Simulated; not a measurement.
# AlH+ (doublet): one geometry, many settings

What do other methods and options give for AlH+ (doublet) at this geometry, and how long do they take?

Computed with an electronic-structure code, Gaussian basis. Level: the settings change from run to run.

10 further runs of the same task are left out: 2 for a known fault of the program, 2 that didn't finish, 6 set aside as unsound or not needed.

## 1. The geometry

The geometry is a PBE0/def2-TZVP stationary point (not a proven minimum) of the parent state, kept for this charge and spin.

2 atoms, charge 1, spin multiplicity 2.

Atoms are counted from 1 here; the program's logs count them from 0.

Bond lengths: Al1–H2 1.665 Å.

## 2. CCSDT(Q) on ROHF/STO-3G

in.yaml

```yaml
crystal:
  periodic: [false, false, false]
  atoms:
    - {symbol: Al, position_ang: [0.000000, 0.000000, 0.000000]}
    - {symbol: H, position_ang: [0.000000, 0.000000, 1.664886]}
basis:
  gaussian: {orbitals: STO-3G}
total_charge: 1
magnetization: {spin_polarized: false, initial_magnetization: 1}
correlation: {method: ccsdt_q, electrons: valence}
```

The run is started by

```console
dft run in.yaml --threads 1 --pin off --events-out ev --progress --plain --max-ram 2393MiB
```

Log:

```text
Functional definition: HF
  name "HF"
  cite "Fock, Z. Phys. 61, 126 (1930) doi:10.1007/BF01340294"
  parent pbe
  exchange = exact_x
  correlation = 0
144 factors; integrals over basis functions are off by at most 2.5e-8 eV
mean field evaluation 1: about -6512.9879 eV, gradient 6.1e0 eV
mean field evaluation 2: about -6512.9889 eV, gradient 6.0e0 eV
mean field evaluation 4: about -6513.3880 eV, gradient 8.0e-1 eV
mean field evaluation 8: about -6513.4385 eV, gradient 1.6e-2 eV
mean field evaluation 16: about -6513.4305 eV, gradient 4.5e-1 eV
mean field -6513.43853639 eV, -239.3644512452 hartree, gradient 9.8e-7 eV, S^2 0.750000; 1 other end points of the search recorded, 0 dependent functions left out
mean field evaluation 32: about -6513.6914 eV, gradient 4.2e-3 eV
5 core orbitals not correlated: weight in the atoms' cores, before any rotation towards them, 1.000 or more for the frozen orbitals, at most 0.000 for the correlated occupied ones
reference -6513.43853639 eV, -239.3644512452 hartree; 2, 1 occupied and 3, 4 virtual orbitals, 144 factors
second order -0.54204525 eV of doubles, -0.08618244 eV of singles
cycle   1  -0.88634988 eV  change   -2.5e-1 eV  update   5.9e-2
cycle   2  -1.09650769 eV  change   -2.1e-1 eV  update   3.5e-2
cycle   3  -1.13827552 eV  change   -4.2e-2 eV  update   1.6e-2
cycle   4  -1.14789040 eV  change   -9.6e-3 eV  update   3.1e-3
cycle   5  -1.14332243 eV  change    4.6e-3 eV  update   8.8e-4
cycle   6  -1.14445492 eV  change   -1.1e-3 eV  update   1.7e-4
cycle   7  -1.14425076 eV  change    2.0e-4 eV  update   4.0e-5
cycle   8  -1.14425063 eV  change    1.3e-7 eV  update   5.4e-6
cycle   9  -1.14426939 eV  change   -1.9e-5 eV  update   2.4e-6
cycle  10  -1.14426411 eV  change    5.3e-6 eV  update   7.7e-7
cycle  11  -1.14426370 eV  change    4.1e-7 eV  update   6.1e-8
cycle  12  -1.14426377 eV  change   -7.3e-8 eV  update   2.8e-8
perturbative correction 0.00000000 eV, 0.0000000000 hartree
Total energy: -6514.58280016 eV, -239.4065021631 hartree
```

It took 0.48 s on 1 thread of Arm Neoverse V2, shared host.

From the report: correlation -1.1443 eV; T1 0.062; largest double amplitude 0.14.

## 3. CCSD(T) on UHF/def2-SVPD

in.yaml

```yaml
crystal:
  periodic: [false, false, false]
  atoms:
    - {symbol: Al, position_ang: [0.000000, 0.000000, 0.000000]}
    - {symbol: H, position_ang: [0.000000, 0.000000, 1.664886]}
basis:
  gaussian: {orbitals: def2-SVPD, fitting: {mean_field: def2-universal-jkfit}}
total_charge: 1
magnetization: {spin_polarized: true, initial_magnetization: 1}
correlation: {method: ccsd_t, electrons: all}
accuracy: high
```

Launched as before.

Log:

```text
Functional definition: HF
  name "HF"
  cite "Fock, Z. Phys. 61, 126 (1930) doi:10.1007/BF01340294"
  parent pbe
  exchange = exact_x
  correlation = 0
146 factors; integrals over basis functions are off by at most 4.4e-1 eV
mean field evaluation 1: about -6587.5445 eV, gradient 5.6e0 eV
mean field evaluation 2: about -6587.9926 eV, gradient 2.0e0 eV
mean field evaluation 4: about -6588.0893 eV, gradient 1.2e-1 eV
mean field evaluation 8: about -6587.9927 eV, gradient 2.0e0 eV
mean field -6588.08970519 eV, -242.1078310982 hartree, gradient 2.5e-8 eV, S^2 0.783094; 0 other end points of the search recorded, 0 dependent functions left out
reference -6588.08970519 eV, -242.1078310982 hartree; 7, 6 occupied and 25, 26 virtual orbitals, 146 factors
second order -1.01376661 eV of doubles, -0.00000000 eV of singles
cycle   1  -1.22497782 eV  change   -2.1e-1 eV  update   4.8e-2
cycle   2  -1.36367932 eV  change   -1.4e-1 eV  update   2.5e-2
cycle   3  -1.37594554 eV  change   -1.2e-2 eV  update   8.5e-3
cycle   4  -1.37956417 eV  change   -3.6e-3 eV  update   2.8e-3
cycle   5  -1.37975006 eV  change   -1.9e-4 eV  update   1.4e-3
cycle   6  -1.37985214 eV  change   -1.0e-4 eV  update   5.5e-4
cycle   7  -1.37997512 eV  change   -1.2e-4 eV  update   1.5e-4
cycle   8  -1.37989735 eV  change    7.8e-5 eV  update   3.7e-5
cycle   9  -1.37989794 eV  change   -5.9e-7 eV  update   1.2e-5
cycle  10  -1.37990169 eV  change   -3.7e-6 eV  update   3.4e-6
cycle  11  -1.37990239 eV  change   -7.0e-7 eV  update   9.3e-7
cycle  12  -1.37990184 eV  change    5.5e-7 eV  update   2.4e-7
cycle  13  -1.37990181 eV  change    2.8e-8 eV  update   5.6e-8
cycle  14  -1.37990183 eV  change   -1.6e-8 eV  update   2.2e-8
cycle  15  -1.37990184 eV  change   -6.3e-9 eV  update   1.3e-8
cycle  16  -1.37990182 eV  change    1.6e-8 eV  update   2.3e-8
cycle  17  -1.37990180 eV  change    1.7e-8 eV  update   1.0e-8
cycle  18  -1.37990180 eV  change    5.0e-9 eV  update   3.6e-9
cycle  19  -1.37990180 eV  change    1.8e-9 eV  update   1.7e-9
cycle  20  -1.37990180 eV  change   6.1e-10 eV  update  7.3e-10
perturbative correction -0.02150972 eV, -0.0007904677 hartree
Total energy: -6589.49111671 eV, -242.1593320215 hartree
```

Wall time 0.69 s (1 thread of Arm Neoverse V2, shared host).

From the report: ⟨S²⟩ of the determinant 0.783 (pure doublet: 0.75); correlation -1.4014 eV; T1 0.012; largest double amplitude 0.07.

## 4. CCSDT on ROHF/6-31++G**

in.yaml

```yaml
crystal:
  periodic: [false, false, false]
  atoms:
    - {symbol: Al, position_ang: [0.000000, 0.000000, 0.000000]}
    - {symbol: H, position_ang: [0.000000, 0.000000, 1.664886]}
basis:
  gaussian: {orbitals: "6-31++G**"}
total_charge: 1
magnetization: {spin_polarized: false, initial_magnetization: 1}
correlation: {method: ccsdt, electrons: valence}
```

Same command.

Log:

```text
Functional definition: HF
  name "HF"
  cite "Fock, Z. Phys. 61, 126 (1930) doi:10.1007/BF01340294"
  parent pbe
  exchange = exact_x
  correlation = 0
419 factors; integrals over basis functions are off by at most 2.2e-7 eV
mean field evaluation 1: about -6589.3466 eV, gradient 4.9e0 eV
mean field evaluation 2: about -6589.3476 eV, gradient 4.9e0 eV
mean field evaluation 4: about -6589.6886 eV, gradient 9.8e-1 eV
mean field evaluation 8: about -6589.7485 eV, gradient 6.1e-4 eV
mean field evaluation 16: about -6589.7471 eV, gradient 8.4e-2 eV
mean field -6589.74852415 eV, -242.1687915707 hartree, gradient 2.1e-6 eV, S^2 0.750000; 0 other end points of the search recorded, 0 dependent functions left out
5 core orbitals not correlated: weight in the atoms' cores, before any rotation towards them, 1.000 or more for the frozen orbitals, at most 0.000 for the correlated occupied ones
reference -6589.74852415 eV, -242.1687915707 hartree; 2, 1 occupied and 22, 23 virtual orbitals, 419 factors
second order -0.78532849 eV of doubles, -0.04297231 eV of singles
cycle   1  -1.02745922 eV  change   -2.0e-1 eV  update   5.1e-2
cycle   2  -1.18649868 eV  change   -1.6e-1 eV  update   3.2e-2
cycle   3  -1.22232420 eV  change   -3.6e-2 eV  update   1.6e-2
cycle   4  -1.22895049 eV  change   -6.6e-3 eV  update   4.0e-3
cycle   5  -1.22738650 eV  change    1.6e-3 eV  update   1.3e-3
cycle   6  -1.22735223 eV  change    3.4e-5 eV  update   3.3e-4
cycle   7  -1.22747242 eV  change   -1.2e-4 eV  update   1.0e-4
cycle   8  -1.22742706 eV  change    4.5e-5 eV  update   2.7e-5
cycle   9  -1.22743145 eV  change   -4.4e-6 eV  update   8.9e-6
cycle  10  -1.22743646 eV  change   -5.0e-6 eV  update   3.2e-6
cycle  11  -1.22743724 eV  change   -7.9e-7 eV  update   8.3e-7
cycle  12  -1.22743719 eV  change    4.9e-8 eV  update   2.2e-7
Total energy: -6590.97596135 eV, -242.2138990555 hartree
```

Run time: 0.66 s. Hardware: 1 thread of Arm Neoverse V2, shared host.

From the report: correlation -1.2274 eV; T1 0.060; largest double amplitude 0.06.

## 5. HF/cc-pVTZ

in.yaml

```yaml
crystal:
  periodic: [false, false, false]
  atoms:
    - {symbol: Al, position_ang: [0.000000, 0.000000, 0.000000]}
    - {symbol: H, position_ang: [0.000000, 0.000000, 1.664886]}
basis:
  gaussian: {orbitals: cc-pVTZ}
total_charge: 1
magnetization: {spin_polarized: false, initial_magnetization: 1}
hamiltonian: {xc: hf, pseudopotentials: {relativity: none}}
accuracy: high
output: {orbitals: {seedname: orbitals}}
```

Launched as before.

Log:

```text
Functional definition: HF
  name "HF"
  cite "Fock, Z. Phys. 61, 126 (1930) doi:10.1007/BF01340294"
  parent pbe
  exchange = exact_x
  correlation = 0
629 factors; integrals over basis functions are off by at most 3.7e-9 eV
mean field evaluation 1: about -6589.9340 eV, gradient 5.2e0 eV
mean field evaluation 2: about -6589.9346 eV, gradient 5.2e0 eV
mean field evaluation 4: about -6590.2710 eV, gradient 9.6e-1 eV
mean field evaluation 8: about -6590.3258 eV, gradient 1.6e-3 eV
mean field -6590.32577640 eV, -242.1900051993 hartree, gradient 6.8e-8 eV, S^2 0.750000; 0 other end points of the search recorded, 0 dependent functions left out
reference -6590.32577640 eV, -242.1900051993 hartree; 7, 6 occupied and 41, 42 virtual orbitals, 629 factors
Total energy: -6590.32577640 eV, -242.1900051993 hartree
```

Wall time 0.27 s (1 thread of Arm Neoverse V2, shared host).

## 6. MP2 on ROHF/def2-mTZVP

in.yaml

```yaml
crystal:
  periodic: [false, false, false]
  atoms:
    - {symbol: Al, position_ang: [0.000000, 0.000000, 0.000000]}
    - {symbol: H, position_ang: [0.000000, 0.000000, 1.664886]}
basis:
  gaussian: {orbitals: def2-mTZVP}
total_charge: 1
magnetization: {spin_polarized: false, initial_magnetization: 1}
correlation: {method: mp2, electrons: all}
output: {forces: true}
```

The command is unchanged.

Log:

```text
Functional definition: HF
  name "HF"
  cite "Fock, Z. Phys. 61, 126 (1930) doi:10.1007/BF01340294"
  parent pbe
  exchange = exact_x
  correlation = 0
229 factors; integrals over basis functions are off by at most 5.9e-4 eV
mean field evaluation 1: about -6589.7264 eV, gradient 5.3e0 eV
mean field evaluation 2: about -6589.7264 eV, gradient 5.3e0 eV
mean field evaluation 4: about -6590.0587 eV, gradient 9.5e-1 eV
mean field evaluation 8: about -6590.1118 eV, gradient 1.7e-3 eV
mean field -6590.11176110 eV, -242.1821402822 hartree, gradient 5.0e-6 eV, S^2 0.750000; 0 other end points of the search recorded, 0 dependent functions left out
mean field evaluation 16: about -6590.2428 eV, gradient 8.4e-1 eV
reference -6590.11176110 eV, -242.1821402822 hartree; 7, 6 occupied and 18, 19 virtual orbitals, 229 factors
second order -2.60796794 eV of doubles, -0.04682976 eV of singles
the calculation of the forces begins
Total energy: -6592.76655880 eV, -242.2797022983 hartree
Atom 0 at     0.000000     0.000000     0.000000 Å, force     0.000000     0.000000     0.699009 eV/Å
Atom 1 at     0.000000     0.000000     1.664886 Å, force    -0.000000     0.000000    -0.699009 eV/Å
Dipole moment:    -0.000000     0.000000    -0.152196 e Å
```

It took 0.15 s on 1 thread of Arm Neoverse V2, shared host.

## 7. FCI/def2-SVPD

in.yaml

```yaml
crystal:
  periodic: [false, false, false]
  atoms:
    - {symbol: Al, position_ang: [0.000000, 0.000000, 0.000000]}
    - {symbol: H, position_ang: [0.000000, 0.000000, 1.664886]}
basis:
  gaussian: {orbitals: def2-SVPD, point_charges: [{charge: 1.00, position_ang: [4.407, 0.441, 0.339]}]}
total_charge: 1
magnetization: {spin_polarized: false, initial_magnetization: 1}
correlation: {method: fci, electrons: outside_noble_gas}
output: {forces: true}
```

Launched as before.

Log:

```text
Functional definition: HF
  name "HF"
  cite "Fock, Z. Phys. 61, 126 (1930) doi:10.1007/BF01340294"
  parent pbe
  exchange = exact_x
  correlation = 0
461 factors; integrals over basis functions are off by at most 1.4e-7 eV
mean field evaluation 1: about -6584.3788 eV, gradient 4.7e0 eV
mean field evaluation 2: about -6584.3792 eV, gradient 4.7e0 eV
mean field evaluation 4: about -6584.6970 eV, gradient 8.6e-1 eV
mean field evaluation 8: about -6584.7440 eV, gradient 3.6e-4 eV
mean field -6584.74404879 eV, -241.9848804932 hartree, gradient 2.1e-6 eV, S^2 0.750000; 0 other end points of the search recorded, 0 dependent functions left out
mean field evaluation 16: about -6584.8852 eV, gradient 1.2e-1 eV
5 core orbitals not correlated: weight in the atoms' cores, before any rotation towards them, 1.000 or more for the frozen orbitals, at most 0.000 for the correlated occupied ones
reference -6584.74404879 eV, -241.9848804932 hartree; 2, 1 occupied and 25, 26 virtual orbitals, 461 factors
state -6586.06330631 eV, -242.0333623128 hartree
the calculation of the forces begins
Total energy: -6586.06330631 eV, -242.0333623128 hartree
Atom 0 at     0.000000     0.000000     0.000000 Å, force    -0.685803    -0.068627     0.299292 eV/Å
Atom 1 at     0.000000     0.000000     1.664886 Å, force     0.011180     0.001119    -0.355410 eV/Å
Dipole moment:    -0.195192    -0.019532    -0.141505 e Å
```

Run time: 0.54 s. Hardware: 1 thread of Arm Neoverse V2, shared host.

From the report: 9,477 determinants.

## 8. HF/aug-cc-pVDZ

in.yaml

```yaml
crystal:
  periodic: [false, false, false]
  atoms:
    - {symbol: Al, position_ang: [0.000000, 0.000000, 0.000000]}
    - {symbol: H, position_ang: [0.000000, 0.000000, 1.664886]}
basis:
  gaussian: {orbitals: aug-cc-pVDZ}
total_charge: 1
magnetization: {spin_polarized: false, initial_magnetization: 1}
hamiltonian: {xc: hf}
output: {forces: true, orbitals: {seedname: orbitals}}
```

Launched as before.

Log:

```text
Functional definition: HF
  name "HF"
  cite "Fock, Z. Phys. 61, 126 (1930) doi:10.1007/BF01340294"
  parent pbe
  exchange = exact_x
  correlation = 0
356 factors; integrals over basis functions are off by at most 6.2e-4 eV
mean field evaluation 1: about -6589.7474 eV, gradient 4.5e0 eV
mean field evaluation 2: about -6589.7472 eV, gradient 4.5e0 eV
mean field evaluation 4: about -6590.0804 eV, gradient 9.6e-1 eV
mean field evaluation 8: about -6590.1404 eV, gradient 5.7e-4 eV
mean field -6590.14044109 eV, -242.1831942525 hartree, gradient 8.5e-6 eV, S^2 0.750000; 0 other end points of the search recorded, 0 dependent functions left out
the calculation of the forces begins
reference -6590.14044109 eV, -242.1831942525 hartree; 7, 6 occupied and 29, 30 virtual orbitals, 356 factors
Total energy: -6590.14044109 eV, -242.1831942525 hartree
Atom 0 at     0.000000     0.000000     0.000000 Å, force    -0.000000     0.000000     1.086590 eV/Å
Atom 1 at     0.000000     0.000000     1.664886 Å, force     0.000000    -0.000000    -1.086590 eV/Å
Dipole moment:    -0.000000    -0.000000    -0.206041 e Å
```

It took 0.18 s on 1 thread of Arm Neoverse V2, shared host.

## 9. BCCD on ROHF/def2-mTZVP

in.yaml

```yaml
crystal:
  periodic: [false, false, false]
  atoms:
    - {symbol: Al, position_ang: [0.000000, 0.000000, 0.000000]}
    - {symbol: H, position_ang: [0.000000, 0.000000, 1.664886]}
basis:
  gaussian: {orbitals: def2-mTZVP}
total_charge: 1
magnetization: {spin_polarized: false, initial_magnetization: 1}
correlation: {method: bccd, electrons: valence}
scf: {omitted_lower_state_checks: [cluster_reference]}
output: {forces: true}
```

Launched as before.

Log:

```text
Functional definition: HF
  name "HF"
  cite "Fock, Z. Phys. 61, 126 (1930) doi:10.1007/BF01340294"
  parent pbe
  exchange = exact_x
  correlation = 0
these checks for a lower state are left out or cut short: cluster_reference
229 factors; integrals over basis functions are off by at most 5.9e-4 eV
mean field evaluation 1: about -6589.7264 eV, gradient 5.3e0 eV
mean field evaluation 2: about -6589.7264 eV, gradient 5.3e0 eV
mean field evaluation 4: about -6590.0587 eV, gradient 9.5e-1 eV
mean field evaluation 8: about -6590.1118 eV, gradient 1.7e-3 eV
mean field -6590.11176110 eV, -242.1821402822 hartree, gradient 5.0e-6 eV, S^2 0.750000; 0 other end points of the search recorded, 0 dependent functions left out
5 core orbitals not correlated: weight in the atoms' cores, before any rotation towards them, 1.000 or more for the frozen orbitals, at most 0.000 for the correlated occupied ones
reference -6590.11176110 eV, -242.1821402822 hartree; 2, 1 occupied and 18, 19 virtual orbitals, 229 factors
second order -0.63658434 eV of doubles, -0.04550486 eV of singles
cycle   1  -0.90351350 eV  change   -2.2e-1 eV  update   5.6e-2
cycle   2  -1.06495951 eV  change   -1.6e-1 eV  update   3.6e-2
cycle   3  -1.08545291 eV  change   -2.0e-2 eV  update   1.8e-2
cycle   4  -1.09567945 eV  change   -1.0e-2 eV  update   5.8e-3
cycle   5  -1.08736106 eV  change    8.3e-3 eV  update   1.6e-3
cycle   6  -1.08908322 eV  change   -1.7e-3 eV  update   6.8e-4
cycle   7  -1.08909476 eV  change   -1.2e-5 eV  update   2.5e-4
cycle   8  -1.08887897 eV  change    2.2e-4 eV  update   6.2e-5
cycle   9  -1.08889555 eV  change   -1.7e-5 eV  update   1.9e-5
cycle  10  -1.08888317 eV  change    1.2e-5 eV  update   5.0e-6
cycle  11  -1.08888184 eV  change    1.3e-6 eV  update   9.9e-7
the calculation of the forces begins
Total energy: -6591.20064294 eV, -242.2221559518 hartree
Atom 0 at     0.000000     0.000000     0.000000 Å, force    -0.000000     0.000000     0.155181 eV/Å
Atom 1 at     0.000000     0.000000     1.664886 Å, force    -0.000000     0.000000    -0.155181 eV/Å
Dipole moment:     0.000000    -0.000000    -0.113199 e Å
Checks for a lower state left out: cluster_reference
```

Run time: 0.3 s. Hardware: 1 thread of Arm Neoverse V2, shared host.

From the report: correlation -1.0889 eV; largest double amplitude 0.09.

## 10. CCSDT(Q) on ROHF/6-31G

in.yaml

```yaml
crystal:
  periodic: [false, false, false]
  atoms:
    - {symbol: Al, position_ang: [0.000000, 0.000000, 0.000000]}
    - {symbol: H, position_ang: [0.000000, 0.000000, 1.664886]}
basis:
  gaussian: {orbitals: 6-31G}
total_charge: 1
magnetization: {spin_polarized: false, initial_magnetization: 1}
correlation: {method: ccsdt_q, electrons: valence}
scf: {omitted_lower_state_checks: [cluster_reference]}
```

The command is unchanged.

Log:

```text
Functional definition: HF
  name "HF"
  cite "Fock, Z. Phys. 61, 126 (1930) doi:10.1007/BF01340294"
  parent pbe
  exchange = exact_x
  correlation = 0
these checks for a lower state are left out or cut short: cluster_reference
286 factors; integrals over basis functions are off by at most 9.8e-8 eV
mean field evaluation 1: about -6589.1090 eV, gradient 4.1e0 eV
mean field evaluation 2: about -6589.1094 eV, gradient 4.1e0 eV
mean field evaluation 4: about -6589.4227 eV, gradient 9.2e-1 eV
mean field evaluation 8: about -6589.4728 eV, gradient 1.7e-3 eV
mean field -6589.47277919 eV, -242.1586581300 hartree, gradient 4.8e-6 eV, S^2 0.750000; 0 other end points of the search recorded, 0 dependent functions left out
5 core orbitals not correlated: weight in the atoms' cores, before any rotation towards them, 1.000 or more for the frozen orbitals, at most 0.000 for the correlated occupied ones
reference -6589.47277919 eV, -242.1586581300 hartree; 2, 1 occupied and 8, 9 virtual orbitals, 286 factors
second order -0.51799418 eV of doubles, -0.04320669 eV of singles
cycle   1  -0.76172414 eV  change   -2.0e-1 eV  update   5.5e-2
cycle   2  -0.94066635 eV  change   -1.8e-1 eV  update   3.6e-2
cycle   3  -0.99066274 eV  change   -5.0e-2 eV  update   1.7e-2
cycle   4  -1.00023725 eV  change   -9.6e-3 eV  update   4.4e-3
cycle   5  -0.99683395 eV  change    3.4e-3 eV  update   9.2e-4
cycle   6  -0.99827640 eV  change   -1.4e-3 eV  update   2.8e-4
cycle   7  -0.99788558 eV  change    3.9e-4 eV  update   7.9e-5
cycle   8  -0.99795749 eV  change   -7.2e-5 eV  update   2.5e-5
cycle   9  -0.99796520 eV  change   -7.7e-6 eV  update   6.0e-6
cycle  10  -0.99796142 eV  change    3.8e-6 eV  update   1.3e-6
cycle  11  -0.99796144 eV  change   -2.4e-8 eV  update   2.8e-7
perturbative correction 0.00000000 eV, 0.0000000000 hartree
Total energy: -6590.47074063 eV, -242.1953325367 hartree
Checks for a lower state left out: cluster_reference
```

It took 0.54 s on 1 thread of Arm Neoverse V2, shared host.

From the report: correlation -0.9980 eV; T1 0.064; largest double amplitude 0.10.

## 11. The runs in one table

| level | correlated | functions | energy (eV) | time |
| --- | --- | --- | --- | --- |
| CCSDT(Q) on ROHF/STO-3G | valence | 10 | -6514.5828 | 0.48 s |
| CCSD(T) on UHF/def2-SVPD | all | 32 | -6589.4911 | 0.69 s |
| CCSDT on ROHF/6-31++G** | valence | 29 | -6590.9760 | 0.66 s |
| HF/cc-pVTZ |  | 48 | -6590.3258 | 0.27 s |
| MP2 on ROHF/def2-mTZVP | all | 25 | -6592.7666 | 0.15 s |
| FCI/def2-SVPD (beside a point charge) | outside noble gas | 32 | -6586.0633 | 0.54 s |
| HF/aug-cc-pVDZ |  | 36 | -6590.1404 | 0.18 s |
| BCCD on ROHF/def2-mTZVP | valence | 25 | -6591.2006 | 0.3 s |
| CCSDT(Q) on ROHF/6-31G | valence | 15 | -6590.4707 | 0.54 s |

## 12. Summary of results

```
quantity                             value
    runs                                 9
quickest    MP2 on ROHF/def2-mTZVP, 0.15 s
 slowest  CCSD(T) on UHF/def2-SVPD, 0.69 s
```

Total energies in different bases, with other cores or another treatment of relativity can't be set against each other. CCSD(T) on UHF/def2-SVPD took 5 times as long as MP2 on ROHF/def2-mTZVP; the jobs differ in more than the method.
